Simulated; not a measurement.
# Si2N (quartet): wB97M-V, B2PLYP, RPA-PBE over vertical spin and charge gaps and displaced geometries, cc-pVDZ

Aim: run Si2N (quartet) with these functionals over vertical spin and charge gaps and displaced geometries, and hold them against the top wave-function level at the same points.

Program: an electronic-structure code, Gaussian basis. Level of theory: cc-pVDZ, all electrons in the functionals, frozen cores in the correlation of double hybrids and RPA. These are calculated values, not measurements.

Plan: wB97M-V, B2PLYP, RPA-PBE, at charge 0, quartet; charge 0, doublet; charge 0, sextet; charge 1, triplet; charge 1, quintet; displaced geometry v1; displaced geometry v2.

40 further runs of the same task are left out: 6 for a known fault of the program, 15 that didn't finish, 19 set aside as unsound or not needed.

### 1 The system

The geometry is a PBE0/def2-TZVP stationary point (not a proven minimum).

3 atoms, charge 0, spin multiplicity 4.

Atoms are counted from 1 here; the program's logs count them from 0.

Bond lengths: Si1–N2 1.661 Å, N2–Si3 1.597 Å. Angles: Si1–N2–Si3 180.0°.

No dispersion term is added; wB97M-V holds VV10 nonlocal correlation.

The geometry shown and the zero of energy belong to the point charge 0, quartet. The yardstick, UCCSD(T), and other wave-function levels (R restricted, U unrestricted, valence and pair active spaces) come from earlier runs.

### 2 wB97M-V, charge 0, quartet

in.yaml reads:

```yaml
crystal:
  periodic: [false, false, false]
  atoms:
    - {symbol: Si, position_ang: [0.000000, 0.000000, 1.639800]}
    - {symbol: N, position_ang: [0.000000, 0.000000, -0.021300]}
    - {symbol: Si, position_ang: [0.000000, 0.000000, -1.618500]}
basis:
  gaussian: {orbitals: cc-pVDZ}
magnetization: {spin_polarized: true, initial_magnetization: 3}
hamiltonian: {xc: {name: wB97M-V}}
output: {orbitals: {seedname: orbitals}}
```

The run is started by

```sh
$ dft run in.yaml --threads 1 --pin off --events-out ev --progress --plain --max-ram 2393MiB
```

The log of the run, cut to the lines that bear on the results:

```text
Functional definition: wB97M-V
  name "wB97M-V"
  cite "Mardirossian & Head-Gordon, J. Chem. Phys. 144, 214110 (2016) doi:10.1063/1.4952647"
  cite "Becke, J. Chem. Phys. 107, 8554 (1997) doi:10.1063/1.475007"
  cite "Vydrov & Van Voorhis, J. Chem. Phys. 133, 244103 (2010) doi:10.1063/1.3521275"
  # Of w^i u^j: cxij and so on, Table III.
[...]
  gx(w, u) = 1 - cx + cx01*u + cx10*w
  gss(w, u) = css00 + css04*u^4 + css10*w + css20*w^2 + css43*w^4*u^3
  gos(w, u) = cos00 + cos10*w + (cos20 + cos21*u)*w^2 + (cos60 + cos61*u)*w^6
[...]
      + integral(e_c_pw_mod_opposite_spin*gos(b97_w_opposite, b97_u_opposite)) + vv10(b, c)
506 factors; integrals over basis functions are off by at most 6.9e-4 eV
156 factors; integrals over basis functions are off by at most 1.3e-5 eV
[...]
mean field -17238.81739294 eV, -633.5148543006 hartree, gradient 1.6e-5 eV, S^2 3.772006; 0 other end points of the search recorded, 0 dependent functions left out
reference -17238.81742290 eV, -633.5148554016 hartree; 19, 16 occupied and 31, 34 virtual orbitals, 506 factors
Total energy: -17238.81742290 eV, -633.5148554016 hartree
```

Wall time 3.6 s (1 thread of Intel Xeon 6975P-C, shared host).

From the report: ⟨S²⟩ of the determinant 3.772 (pure quartet: 3.75).

### 3 wB97M-V, charge 0, doublet

Changes to in.yaml since step 2:

```diff
@@ -8,3 +8,3 @@
   gaussian: {orbitals: cc-pVDZ}
-magnetization: {spin_polarized: true, initial_magnetization: 3}
+magnetization: {spin_polarized: true, initial_magnetization: 1}
 hamiltonian: {xc: {name: wB97M-V}}
```

Same command.

The log of the run, cut to the lines that bear on the results:

```text
Functional definition: wB97M-V
  name "wB97M-V"
  cite "Mardirossian & Head-Gordon, J. Chem. Phys. 144, 214110 (2016) doi:10.1063/1.4952647"
  cite "Becke, J. Chem. Phys. 107, 8554 (1997) doi:10.1063/1.475007"
  cite "Vydrov & Van Voorhis, J. Chem. Phys. 133, 244103 (2010) doi:10.1063/1.3521275"
  # Of w^i u^j: cxij and so on, Table III.
[...]
  gx(w, u) = 1 - cx + cx01*u + cx10*w
  gss(w, u) = css00 + css04*u^4 + css10*w + css20*w^2 + css43*w^4*u^3
  gos(w, u) = cos00 + cos10*w + (cos20 + cos21*u)*w^2 + (cos60 + cos61*u)*w^6
[...]
      + integral(e_c_pw_mod_opposite_spin*gos(b97_w_opposite, b97_u_opposite)) + vv10(b, c)
506 factors; integrals over basis functions are off by at most 6.9e-4 eV
156 factors; integrals over basis functions are off by at most 1.3e-5 eV
[...]
mean field -17242.26652571 eV, -633.6416075917 hartree, gradient 7.1e-5 eV, S^2 0.767473; 0 other end points of the search recorded, 0 dependent functions left out
reference -17242.26655690 eV, -633.6416087380 hartree; 18, 17 occupied and 32, 33 virtual orbitals, 506 factors
Total energy: -17242.26655690 eV, -633.6416087380 hartree
```

Wall time 4 s (1 thread of Intel Xeon 6975P-C, shared host).

From the report: ⟨S²⟩ of the determinant 0.767 (pure doublet: 0.75).

From charge 0, quartet: -332.8 kJ/mol.

### 4 wB97M-V, charge 0, sextet

Changes to in.yaml since step 3:

```diff
@@ -8,4 +8,4 @@
   gaussian: {orbitals: cc-pVDZ}
-magnetization: {spin_polarized: true, initial_magnetization: 1}
+magnetization: {spin_polarized: true, initial_magnetization: 5}
 hamiltonian: {xc: {name: wB97M-V}}
-output: {orbitals: {seedname: orbitals}}
+output: {forces: true, orbitals: {seedname: orbitals}}
```

Same command.

The log of the run, cut to the lines that bear on the results:

```text
Functional definition: wB97M-V
  name "wB97M-V"
  cite "Mardirossian & Head-Gordon, J. Chem. Phys. 144, 214110 (2016) doi:10.1063/1.4952647"
  cite "Becke, J. Chem. Phys. 107, 8554 (1997) doi:10.1063/1.475007"
  cite "Vydrov & Van Voorhis, J. Chem. Phys. 133, 244103 (2010) doi:10.1063/1.3521275"
  # Of w^i u^j: cxij and so on, Table III.
[...]
  gx(w, u) = 1 - cx + cx01*u + cx10*w
  gss(w, u) = css00 + css04*u^4 + css10*w + css20*w^2 + css43*w^4*u^3
  gos(w, u) = cos00 + cos10*w + (cos20 + cos21*u)*w^2 + (cos60 + cos61*u)*w^6
[...]
      + integral(e_c_pw_mod_opposite_spin*gos(b97_w_opposite, b97_u_opposite)) + vv10(b, c)
506 factors; integrals over basis functions are off by at most 6.9e-4 eV
156 factors; integrals over basis functions are off by at most 1.3e-5 eV
[...]
mean field -17233.70571409 eV, -633.3270035676 hartree, gradient 2.0e-5 eV, S^2 8.791464; 2 other end points of the search recorded, 0 dependent functions left out
[...]
reference -17233.70574244 eV, -633.3270046092 hartree; 20, 15 occupied and 30, 35 virtual orbitals, 506 factors
Total energy: -17233.70574244 eV, -633.3270046092 hartree
Atom 0 at     0.000000     0.000000     1.639800 Å, force     0.000000     0.000000    -0.149139 eV/Å
Atom 1 at     0.000000     0.000000    -0.021300 Å, force    -0.000000    -0.000000     1.723862 eV/Å
Atom 2 at     0.000000     0.000000    -1.618500 Å, force    -0.000000    -0.000000    -1.574723 eV/Å
Dipole moment:    -0.000000    -0.000000    -0.063539 e Å
```

Wall time 6.5 s (1 thread of Intel Xeon 6975P-C, shared host).

From the report: ⟨S²⟩ of the determinant 8.791 (pure sextet: 8.75).

From charge 0, quartet: +493.2 kJ/mol.

### 5 wB97M-V, charge 1, triplet

Changes to in.yaml since step 4:

```diff
@@ -8,4 +8,5 @@
   gaussian: {orbitals: cc-pVDZ}
-magnetization: {spin_polarized: true, initial_magnetization: 5}
+total_charge: 1
+magnetization: {spin_polarized: true, initial_magnetization: 2}
 hamiltonian: {xc: {name: wB97M-V}}
-output: {forces: true, orbitals: {seedname: orbitals}}
+output: {orbitals: {seedname: orbitals}}
```

The command is unchanged.

The log of the run, cut to the lines that bear on the results:

```text
Functional definition: wB97M-V
  name "wB97M-V"
  cite "Mardirossian & Head-Gordon, J. Chem. Phys. 144, 214110 (2016) doi:10.1063/1.4952647"
  cite "Becke, J. Chem. Phys. 107, 8554 (1997) doi:10.1063/1.475007"
  cite "Vydrov & Van Voorhis, J. Chem. Phys. 133, 244103 (2010) doi:10.1063/1.3521275"
  # Of w^i u^j: cxij and so on, Table III.
[...]
  gx(w, u) = 1 - cx + cx01*u + cx10*w
  gss(w, u) = css00 + css04*u^4 + css10*w + css20*w^2 + css43*w^4*u^3
  gos(w, u) = cos00 + cos10*w + (cos20 + cos21*u)*w^2 + (cos60 + cos61*u)*w^6
[...]
      + integral(e_c_pw_mod_opposite_spin*gos(b97_w_opposite, b97_u_opposite)) + vv10(b, c)
506 factors; integrals over basis functions are off by at most 6.9e-4 eV
156 factors; integrals over basis functions are off by at most 1.3e-5 eV
[...]
mean field -17232.26170791 eV, -633.2739373193 hartree, gradient 1.8e-5 eV, S^2 2.009243; 4 other end points of the search recorded, 0 dependent functions left out
reference -17232.26174130 eV, -633.2739385461 hartree; 18, 16 occupied and 32, 34 virtual orbitals, 506 factors
Total energy: -17232.26174130 eV, -633.2739385461 hartree
```

It took 7.5 s on 1 thread of Intel Xeon 6975P-C, shared host.

From the report: ⟨S²⟩ of the determinant 2.009 (pure triplet: 2.00).

From charge 0, quartet: +632.5 kJ/mol.

### 6 wB97M-V, charge 1, quintet

Changes to in.yaml since step 5:

```diff
@@ -9,3 +9,3 @@
 total_charge: 1
-magnetization: {spin_polarized: true, initial_magnetization: 2}
+magnetization: {spin_polarized: true, initial_magnetization: 4}
 hamiltonian: {xc: {name: wB97M-V}}
```

Launched as before.

The log of the run, cut to the lines that bear on the results:

```text
Functional definition: wB97M-V
  name "wB97M-V"
  cite "Mardirossian & Head-Gordon, J. Chem. Phys. 144, 214110 (2016) doi:10.1063/1.4952647"
  cite "Becke, J. Chem. Phys. 107, 8554 (1997) doi:10.1063/1.475007"
  cite "Vydrov & Van Voorhis, J. Chem. Phys. 133, 244103 (2010) doi:10.1063/1.3521275"
  # Of w^i u^j: cxij and so on, Table III.
[...]
  gx(w, u) = 1 - cx + cx01*u + cx10*w
  gss(w, u) = css00 + css04*u^4 + css10*w + css20*w^2 + css43*w^4*u^3
  gos(w, u) = cos00 + cos10*w + (cos20 + cos21*u)*w^2 + (cos60 + cos61*u)*w^6
[...]
      + integral(e_c_pw_mod_opposite_spin*gos(b97_w_opposite, b97_u_opposite)) + vv10(b, c)
506 factors; integrals over basis functions are off by at most 6.9e-4 eV
156 factors; integrals over basis functions are off by at most 1.3e-5 eV
[...]
mean field -17228.24741267 eV, -633.1264146902 hartree, gradient 3.2e-5 eV, S^2 6.084396; 2 other end points of the search recorded, 0 dependent functions left out
reference -17228.24744347 eV, -633.1264158221 hartree; 19, 15 occupied and 31, 35 virtual orbitals, 506 factors
Total energy: -17228.24744347 eV, -633.1264158221 hartree
```

It took 4.9 s on 1 thread of Intel Xeon 6975P-C, shared host.

From the report: ⟨S²⟩ of the determinant 6.084 (pure quintet: 6.00).

From charge 0, quartet: +1019.8 kJ/mol.

### 7 wB97M-V, displaced geometry v1

in.yaml reads:

```yaml
crystal:
  periodic: [false, false, false]
  atoms:
    - {symbol: Si, position_ang: [-0.015433, -0.009008, 1.661440]}
    - {symbol: N, position_ang: [-0.016266, -0.025151, -0.010813]}
    - {symbol: Si, position_ang: [0.031698, 0.034159, -1.650627]}
basis:
  gaussian: {orbitals: cc-pVDZ}
magnetization: {spin_polarized: true, initial_magnetization: 3}
hamiltonian: {xc: {name: wB97M-V}}
output: {forces: true, orbitals: {seedname: orbitals}}
```

The command is unchanged.

The log of the run, cut to the lines that bear on the results:

```text
Functional definition: wB97M-V
  name "wB97M-V"
  cite "Mardirossian & Head-Gordon, J. Chem. Phys. 144, 214110 (2016) doi:10.1063/1.4952647"
  cite "Becke, J. Chem. Phys. 107, 8554 (1997) doi:10.1063/1.475007"
  cite "Vydrov & Van Voorhis, J. Chem. Phys. 133, 244103 (2010) doi:10.1063/1.3521275"
  # Of w^i u^j: cxij and so on, Table III.
[...]
  gx(w, u) = 1 - cx + cx01*u + cx10*w
  gss(w, u) = css00 + css04*u^4 + css10*w + css20*w^2 + css43*w^4*u^3
  gos(w, u) = cos00 + cos10*w + (cos20 + cos21*u)*w^2 + (cos60 + cos61*u)*w^6
[...]
      + integral(e_c_pw_mod_opposite_spin*gos(b97_w_opposite, b97_u_opposite)) + vv10(b, c)
506 factors; integrals over basis functions are off by at most 6.5e-4 eV
156 factors; integrals over basis functions are off by at most 1.2e-5 eV
[...]
mean field -17238.80589409 eV, -633.5144317256 hartree, gradient 1.9e-5 eV, S^2 3.779473; 2 other end points of the search recorded, 0 dependent functions left out
[...]
reference -17238.80592410 eV, -633.5144328282 hartree; 19, 16 occupied and 31, 34 virtual orbitals, 506 factors
Total energy: -17238.80592410 eV, -633.5144328282 hartree
Atom 0 at    -0.015433    -0.009008     1.661440 Å, force    -0.021742    -0.028366     0.576644 eV/Å
Atom 1 at    -0.016266    -0.025151    -0.010813 Å, force     0.080536     0.107893    -1.818674 eV/Å
Atom 2 at     0.031698     0.034159    -1.650627 Å, force    -0.058794    -0.079527     1.242030 eV/Å
Dipole moment:     0.013140     0.020051    -0.021237 e Å
```

Wall time 4.3 s (1 thread of Intel Xeon 6975P-C, shared host).

From the report: ⟨S²⟩ of the determinant 3.779 (pure quartet: 3.75).

From charge 0, quartet: +1.1 kJ/mol.

### 8 wB97M-V, displaced geometry v2

in.yaml reads:

```yaml
crystal:
  periodic: [false, false, false]
  atoms:
    - {symbol: Si, position_ang: [0.084376, 0.005225, 1.634798]}
    - {symbol: N, position_ang: [-0.080498, 0.013599, -0.014709]}
    - {symbol: Si, position_ang: [-0.003878, -0.018825, -1.620089]}
basis:
  gaussian: {orbitals: cc-pVDZ}
magnetization: {spin_polarized: true, initial_magnetization: 3}
hamiltonian: {xc: {name: wB97M-V}}
output: {forces: true, orbitals: {seedname: orbitals}}
```

Launched as before.

The log of the run, cut to the lines that bear on the results:

```text
Functional definition: wB97M-V
  name "wB97M-V"
  cite "Mardirossian & Head-Gordon, J. Chem. Phys. 144, 214110 (2016) doi:10.1063/1.4952647"
  cite "Becke, J. Chem. Phys. 107, 8554 (1997) doi:10.1063/1.475007"
  cite "Vydrov & Van Voorhis, J. Chem. Phys. 133, 244103 (2010) doi:10.1063/1.3521275"
  # Of w^i u^j: cxij and so on, Table III.
[...]
  gx(w, u) = 1 - cx + cx01*u + cx10*w
  gss(w, u) = css00 + css04*u^4 + css10*w + css20*w^2 + css43*w^4*u^3
  gos(w, u) = cos00 + cos10*w + (cos20 + cos21*u)*w^2 + (cos60 + cos61*u)*w^6
[...]
      + integral(e_c_pw_mod_opposite_spin*gos(b97_w_opposite, b97_u_opposite)) + vv10(b, c)
506 factors; integrals over basis functions are off by at most 6.7e-4 eV
156 factors; integrals over basis functions are off by at most 1.3e-5 eV
[...]
mean field -17238.80037692 eV, -633.5142289733 hartree, gradient 2.5e-5 eV, S^2 3.773604; 2 other end points of the search recorded, 0 dependent functions left out
[...]
reference -17238.80040691 eV, -633.5142300754 hartree; 19, 16 occupied and 31, 34 virtual orbitals, 506 factors
Total energy: -17238.80040691 eV, -633.5142300754 hartree
Atom 0 at     0.084376     0.005225     1.634798 Å, force     0.002262     0.014865     1.267954 eV/Å
Atom 1 at    -0.080498     0.013599    -0.014709 Å, force     0.121449    -0.034982    -1.180255 eV/Å
Atom 2 at    -0.003878    -0.018825    -1.620089 Å, force    -0.123710     0.020117    -0.087699 eV/Å
Dipole moment:     0.060659    -0.010745    -0.030261 e Å
```

Run time: 4.2 s. Hardware: 1 thread of Intel Xeon 6975P-C, shared host.

From the report: ⟨S²⟩ of the determinant 3.774 (pure quartet: 3.75).

From charge 0, quartet: +1.6 kJ/mol.

### 9 B2PLYP, charge 0, quartet

in.yaml reads:

```yaml
crystal:
  periodic: [false, false, false]
  atoms:
    - {symbol: Si, position_ang: [0.000000, 0.000000, 1.639800]}
    - {symbol: N, position_ang: [0.000000, 0.000000, -0.021300]}
    - {symbol: Si, position_ang: [0.000000, 0.000000, -1.618500]}
basis:
  gaussian: {orbitals: cc-pVDZ}
magnetization: {spin_polarized: true, initial_magnetization: 3}
hamiltonian: {xc: {name: B2PLYP}}
correlation: {electrons: outside_noble_gas}
```

Launched as before.

The log of the run, cut to the lines that bear on the results:

```text
Functional definition: B2PLYP
  name "B2PLYP"
  cite "Grimme, J. Chem. Phys. 124, 034108 (2006) doi:10.1063/1.2148954"
  cite "Becke, Phys. Rev. A 38, 3098 (1988) doi:10.1103/PhysRevA.38.3098"
  cite "Lee, Yang & Parr, Phys. Rev. B 37, 785 (1988) doi:10.1103/PhysRevB.37.785"
[...]
506 factors; integrals over basis functions are off by at most 6.9e-4 eV
[...]
mean field -17229.49884264 eV, -633.1724038933 hartree, gradient 3.1e-6 eV, S^2 3.796089; 5 other end points of the search recorded, 0 dependent functions left out
11 core orbitals not correlated: weight in the atoms' cores, before any rotation towards them, 1.000 or more for the frozen orbitals, at most 0.000 for the correlated occupied ones
reference -17229.49896675 eV, -633.1724084541 hartree; 8, 5 occupied and 31, 34 virtual orbitals, 506 factors
second order -10.32440106 eV of doubles, -0.00000000 eV of singles
Total energy: -17232.28655503 eV, -633.2748504341 hartree
```

It took 4.6 s on 1 thread of Intel Xeon 6975P-C, shared host.

From the report: ⟨S²⟩ of the determinant 3.796 (pure quartet: 3.75).

### 10 B2PLYP, charge 0, doublet

Changes to in.yaml since step 9:

```diff
@@ -8,3 +8,3 @@
   gaussian: {orbitals: cc-pVDZ}
-magnetization: {spin_polarized: true, initial_magnetization: 3}
+magnetization: {spin_polarized: true, initial_magnetization: 1}
 hamiltonian: {xc: {name: B2PLYP}}
```

The command is unchanged.

The log of the run, cut to the lines that bear on the results:

```text
Functional definition: B2PLYP
  name "B2PLYP"
  cite "Grimme, J. Chem. Phys. 124, 034108 (2006) doi:10.1063/1.2148954"
  cite "Becke, Phys. Rev. A 38, 3098 (1988) doi:10.1103/PhysRevA.38.3098"
  cite "Lee, Yang & Parr, Phys. Rev. B 37, 785 (1988) doi:10.1103/PhysRevB.37.785"
[...]
506 factors; integrals over basis functions are off by at most 6.9e-4 eV
[...]
mean field -17232.54298214 eV, -633.2842739565 hartree, gradient 4.3e-6 eV, S^2 0.798465; 0 other end points of the search recorded, 0 dependent functions left out
11 core orbitals not correlated: weight in the atoms' cores, before any rotation towards them, 1.000 or more for the frozen orbitals, at most 0.000 for the correlated occupied ones
reference -17232.54310602 eV, -633.2842785090 hartree; 7, 6 occupied and 32, 33 virtual orbitals, 506 factors
second order -10.58015196 eV of doubles, -0.00000000 eV of singles
Total energy: -17235.39974705 eV, -633.3892581305 hartree
```

It took 1.8 s on 1 thread of Intel Xeon 6975P-C, shared host.

From the report: ⟨S²⟩ of the determinant 0.798 (pure doublet: 0.75).

From charge 0, quartet: -300.4 kJ/mol.

### 11 B2PLYP, charge 0, sextet

Changes to in.yaml since step 10:

```diff
@@ -8,3 +8,3 @@
   gaussian: {orbitals: cc-pVDZ}
-magnetization: {spin_polarized: true, initial_magnetization: 1}
+magnetization: {spin_polarized: true, initial_magnetization: 5}
 hamiltonian: {xc: {name: B2PLYP}}
```

Same command.

The log of the run, cut to the lines that bear on the results:

```text
Functional definition: B2PLYP
  name "B2PLYP"
  cite "Grimme, J. Chem. Phys. 124, 034108 (2006) doi:10.1063/1.2148954"
  cite "Becke, Phys. Rev. A 38, 3098 (1988) doi:10.1103/PhysRevA.38.3098"
  cite "Lee, Yang & Parr, Phys. Rev. B 37, 785 (1988) doi:10.1103/PhysRevB.37.785"
[...]
506 factors; integrals over basis functions are off by at most 6.9e-4 eV
[...]
mean field -17225.23801228 eV, -633.0158212655 hartree, gradient 2.2e-6 eV, S^2 8.762551; 8 other end points of the search recorded, 0 dependent functions left out
11 core orbitals not correlated: weight in the atoms' cores, before any rotation towards them, 1.000 or more for the frozen orbitals, at most 0.000 for the correlated occupied ones
reference -17225.23813042 eV, -633.0158256073 hartree; 9, 4 occupied and 30, 35 virtual orbitals, 506 factors
second order -7.56813297 eV of doubles, -0.00000000 eV of singles
Total energy: -17227.28152633 eV, -633.0909190217 hartree
```

Wall time 4.8 s (1 thread of Intel Xeon 6975P-C, shared host).

From the report: ⟨S²⟩ of the determinant 8.763 (pure sextet: 8.75).

From charge 0, quartet: +482.9 kJ/mol.

### 12 B2PLYP, charge 1, triplet

Changes to in.yaml since step 11:

```diff
@@ -8,3 +8,4 @@
   gaussian: {orbitals: cc-pVDZ}
-magnetization: {spin_polarized: true, initial_magnetization: 5}
+total_charge: 1
+magnetization: {spin_polarized: true, initial_magnetization: 2}
 hamiltonian: {xc: {name: B2PLYP}}
```

The command is unchanged.

The log of the run, cut to the lines that bear on the results:

```text
Functional definition: B2PLYP
  name "B2PLYP"
  cite "Grimme, J. Chem. Phys. 124, 034108 (2006) doi:10.1063/1.2148954"
  cite "Becke, Phys. Rev. A 38, 3098 (1988) doi:10.1103/PhysRevA.38.3098"
  cite "Lee, Yang & Parr, Phys. Rev. B 37, 785 (1988) doi:10.1103/PhysRevB.37.785"
[...]
506 factors; integrals over basis functions are off by at most 6.9e-4 eV
[...]
mean field -17222.92894024 eV, -632.9309644334 hartree, gradient 3.1e-6 eV, S^2 2.013627; 6 other end points of the search recorded, 0 dependent functions left out
11 core orbitals not correlated: weight in the atoms' cores, before any rotation towards them, 1.000 or more for the frozen orbitals, at most 0.000 for the correlated occupied ones
reference -17222.92906448 eV, -632.9309689990 hartree; 7, 5 occupied and 32, 34 virtual orbitals, 506 factors
second order -9.96203034 eV of doubles, -0.00000000 eV of singles
Total energy: -17225.61881267 eV, -633.0298154219 hartree
```

Wall time 3.4 s (1 thread of Intel Xeon 6975P-C, shared host).

From the report: ⟨S²⟩ of the determinant 2.014 (pure triplet: 2.00).

From charge 0, quartet: +643.3 kJ/mol.

### 13 B2PLYP, charge 1, quintet

Changes to in.yaml since step 12:

```diff
@@ -9,3 +9,3 @@
 total_charge: 1
-magnetization: {spin_polarized: true, initial_magnetization: 2}
+magnetization: {spin_polarized: true, initial_magnetization: 4}
 hamiltonian: {xc: {name: B2PLYP}}
```

Same command.

The log of the run, cut to the lines that bear on the results:

```text
Functional definition: B2PLYP
  name "B2PLYP"
  cite "Grimme, J. Chem. Phys. 124, 034108 (2006) doi:10.1063/1.2148954"
  cite "Becke, Phys. Rev. A 38, 3098 (1988) doi:10.1103/PhysRevA.38.3098"
  cite "Lee, Yang & Parr, Phys. Rev. B 37, 785 (1988) doi:10.1103/PhysRevB.37.785"
[...]
506 factors; integrals over basis functions are off by at most 6.9e-4 eV
[...]
mean field -17219.43400740 eV, -632.8025280203 hartree, gradient 6.7e-6 eV, S^2 6.165588; 4 other end points of the search recorded, 0 dependent functions left out
11 core orbitals not correlated: weight in the atoms' cores, before any rotation towards them, 1.000 or more for the frozen orbitals, at most 0.000 for the correlated occupied ones
reference -17219.43413432 eV, -632.8025326847 hartree; 8, 4 occupied and 31, 35 virtual orbitals, 506 factors
second order -9.28604022 eV of doubles, -0.00000000 eV of singles
Total energy: -17221.94136518 eV, -632.8946717194 hartree
```

Wall time 2.7 s (1 thread of Intel Xeon 6975P-C, shared host).

From the report: ⟨S²⟩ of the determinant 6.166 (pure quintet: 6.00).

From charge 0, quartet: +998.2 kJ/mol.

(Continued in part 2 of 2.)
